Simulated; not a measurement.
With plane-wave PAW PBE+D3(BJ), In in the body-centred tetragonal structure (I4/mmm) relaxes to a = 3.219 Å, c = 5.021 Å. In has 12 nearest neighbours from 3.22 Å (cuboctahedral).

Electronic character: metallic (no gap).

Measured, for comparison: V (Å³/atom) 25.70 [static lattice; 0 K; as given in K. Lejaeghere, V. Van Speybroeck, G. Van Oost et al., Critical reviews in solid state and materials sciences (2013), arXiv:1204.2733] against 26.02. The calculation is for a static lattice.

Symmetry was held in the PBE+D3(BJ) relaxation. The pairwise dispersion correction was not fitted to metals. Axis ratios of metals converge slowly with the k-mesh, so a and c are less sure than the volume. Spin–orbit coupling is left out wherever it is not named.

Potentials: the later of the program's two PAW sets.
